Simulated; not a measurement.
Problem. BaO (rock salt, Fm-3m) is relaxed with DFT-LDA with PAW potentials. What lattice parameters of the conventional cell result?

Solution. a = 5.434 Å.

Problem. Is it a metal or does it have a gap at this level?

Solution. A gap of 1.68 eV, direct.

Measured, for comparison: gap (eV) 4.40 [temperature not stated; as given in arXiv:2211.14644] against 1.68 (no spin–orbit coupling); a (Å) 5.540 [room temperature; 300 K; as given in Juan A. Santana, Jaron T. Krogel, Paul R. C. Kent et al., The Journal of Chemical Physics (2016), arXiv:1608.06321] against 5.434. The calculation is for a static lattice.

The LDA relaxation kept the symmetry of its start; phonons on a q-mesh show no instability. Spin–orbit coupling is left out wherever it is not named.

Potentials: the later of the program's two PAW sets.
